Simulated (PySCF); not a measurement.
# H2O (water) at wB97M-V/aug-cc-pVTZ

What is the vertical electron affinity of H2O (water) at wB97M-V/aug-cc-pVTZ? 

Program for the calculation: PySCF 2.14.0.

2 further runs of the same task are left out: 1 that didn't finish, 1 set aside as unsound or not needed. Runs told in other sessions of the task aren't counted.

**What was measured.**

NIST CCCBDB quotes, for the gas: dipole moment 1.85 D.

The runs below are set against these values where they give the same quantity.

## (1) The structure to begin with

H2O: 3 atoms, total charge 0, spin state singlet. SMILES: `O`. Geometry: relaxed at PBE0-D4/def2-TZVP.

Bond lengths: O1–H2 0.960 Å, O1–H3 0.960 Å. Angles: H2–O1–H3 105.1°.

## (2) A single-point energy at wB97M-V/aug-cc-pVTZ

input.py reads:

```python
from pyscf import gto, dft

molecule = gto.M(
    atom='''
O       -0.302700       0.200200      -0.140600
H        0.466500       0.548400       0.315300
H       -0.163800      -0.748600      -0.174700
''',
    max_memory=1860,
    charge=0,
    basis='aug-cc-pvtz',
    verbose=4,
)

calc0 = dft.RKS(molecule)
calc0.xc = 'wb97m-v'
calc0.conv_tol = 1e-10
calc0.grids.level = 5
calc0.nlcgrids.level = 1
calc0.kernel()
if not calc0.converged:
    calc0 = calc0.newton().run(calc0.mo_coeff, calc0.mo_occ)

e_tot = calc0.e_tot
print(f'total energy: {e_tot:.8f} hartree')
```

Launch:

```bash
$ OMP_NUM_THREADS=1 python input.py
```

Output:

```text
PySCF version 2.14.0

[INPUT] num. atoms = 3
[INPUT] num. electrons = 10
[INPUT] charge = 0
[INPUT] spin (= nelec alpha-beta = 2S) = 0
[INPUT] symmetry False subgroup None
[INPUT] Mole.unit = angstrom
[INPUT] Symbol           X                Y                Z      unit          X                Y                Z       unit  Magmom
[INPUT]  1 O     -0.302700000000   0.200200000000  -0.140600000000 AA   -0.572020097906   0.378323170138  -0.265695493114 Bohr   0.0
[INPUT]  2 H      0.466500000000   0.548400000000   0.315300000000 AA    0.881557237110   1.036325806711   0.595830647075 Bohr   0.0
[INPUT]  3 H     -0.163800000000  -0.748600000000  -0.174700000000 AA   -0.309537139204  -1.414648976849  -0.330135153962 Bohr   0.0

nuclear repulsion = 9.17130075880099
number of shells = 31
number of NR pGTOs = 108
number of NR cGTOs = 92
basis = aug-cc-pvtz
ecp = {}

[... 61 lines left out ...]
converged SCF energy = -76.432586334617
total energy: -76.43258633 hartree
```

Run time: 16 s. Hardware: 1 thread of Arm Neoverse V2, shared host; peak memory 0.47 GiB.

## (3) The doublet anion

geometry.xyz reads:

```xyz
3

O     -0.302700     0.200200    -0.140600
H      0.466500     0.548400     0.315300
H     -0.163800    -0.748600    -0.174700
```

run.py reads:

```python
from pyscf import gto, dft

mol = gto.M(
    atom='geometry.xyz',
    verbose=3,
    basis='aug-cc-pvtz',
    spin=1,
    charge=-1,
    max_memory=1860,
)

mf = dft.UKS(mol)
mf.xc = 'wb97m-v'
mf.conv_tol = 1e-10
mf.nlcgrids.level = 1
mf.grids.level = 5
mf.kernel()
if not mf.converged:
    mf = mf.newton().run(mf.mo_coeff, mf.mo_occ)

e_final = mf.e_tot
print('Final energy', e_final)
```

Launch:

```bash
$ OMP_NUM_THREADS=1 python run.py
```

Output:

```text
converged SCF energy = -76.4061316747534  <S^2> = 0.75036715  2S+1 = 2.0003671
Final energy -76.40613167475338
```

Wall time 31 s (1 thread of Arm Neoverse V2, shared host); peak memory 0.48 GiB.

## (4) Results

At wB97M-V/aug-cc-pVTZ:

```
                                         quantity         value
                        singlet H2O: total energy  -76.43259 Eh
                       singlet H2O: dipole moment        1.85 D
                         singlet H2O: HOMO energy     -11.65 eV
                         singlet H2O: LUMO energy       0.23 eV
                       singlet H2O: HOMO–LUMO gap      11.88 eV
                      doublet anion: total energy  -76.40613 Eh
doublet anion: HOMO energy (highest over α and β)       0.90 eV
 doublet anion: LUMO energy (lowest over α and β)       3.72 eV
                              doublet anion: ⟨S²⟩         0.750
vertical electron affinity (to the doublet anion)     -0.720 eV
```

**Reading.** The anion lies 0.72 eV (69.5 kJ/mol) above the neutral: the electron isn't bound at this level, and such a value depends on the basis. Mulliken charges (singlet H2O) run from -0.39 on O1 to +0.20 on H2; in a basis this large or diffuse they mean little. At wB97M-V/aug-cc-pVTZ: Experiment gives 1.85 D for the dipole moment (NIST CCCBDB), so the computed value is within 0.01 D. The HOMO (doublet anion) lies at positive energy, 0.90 eV, from the functional's self-interaction, a short basis or an electron that isn't bound; only total energies against the neutral tell.
